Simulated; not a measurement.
With LDA in a plane-wave PAW code, BeTe in the zinc blende structure (F-43m) relaxes to a = 5.554 Å. Be has 4 nearest neighbours from 2.41 Å (tetrahedral); Te has 4 nearest neighbours from 2.41 Å (tetrahedral). Against the elements it lies at -0.36 eV/atom, with no fitted shifts.

The Kohn–Sham gap is 1.79 eV (indirect). The valence maximum lies at Γ and the conduction minimum at X (3 equivalent valleys). Electrons at the band edge weigh 0.25, 0.25, 1.3 mₑ (principal values).

An equation-of-state fit gives a bulk modulus of 63.7 GPa. The relaxed-ion elastic constants in GPa are C11 = 106, C12 = 42.8, C44 = 53.3. The elastic constants imply a Debye temperature near 339 K. Without the LO–TO term the highest mode at Γ lies at 481 cm⁻¹.

Measured, for comparison: gap (eV) 2.80 [temperature not stated; as given in arXiv:1807.05623] against 1.79 (no spin–orbit coupling); a (Å) 5.626 [temperature not stated; as given in Fabio Bernardini, Maria Peressi, Vincenzo Fiorentini, Physical review. B, Condensed matter (2000), arXiv:cond-mat/0007180] against 5.554; B₀ (GPa) 67.0 [room temperature; as given in arXiv:2303.01780] against 63.7. The calculation is for a static lattice.

The cell was relaxed with LDA under the symmetry of its start. The references are the lowest solids computed at this level, not always the standard phases. Scalar-relativistic: spin–orbit coupling is off unless named, which matters more the heavier the elements.

Potentials: the earlier of the program's two PAW sets. The files were generated under PBE; for other functionals the program regenerates the frozen cores, and for LDA and PBEsol the local potential too.
